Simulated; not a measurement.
Task: P (black phosphorus, Cmce) is relaxed with DFT-PBEsol with PAW potentials. What lattice parameters of the conventional cell result?

Result: a = 3.318 Å, b = 10.304 Å, c = 4.194 Å.

Task: Give the free coordinates with the occupied sites.

Result: In one choice of origin and axes:

| atom | site | symmetry | x | y | z |
|---|---|---|---|---|---|
| P | 8f | m.. | 0.0000 | 0.3948 | 0.4272 |

Task: Is it a metal or does it have a gap at this level?

Result: No gap at this level.

Measured, for comparison: gap (eV) 0.35 [temperature not stated; as given in arXiv:1807.05623] against 0.00. The calculation is for a static lattice.

The PBEsol relaxation kept the symmetry of its start. A crystal of weakly bound layers computed without a dispersion correction: the cell and the soft elastic constants depend strongly on that.

Potentials: the later of the program's two PAW sets.
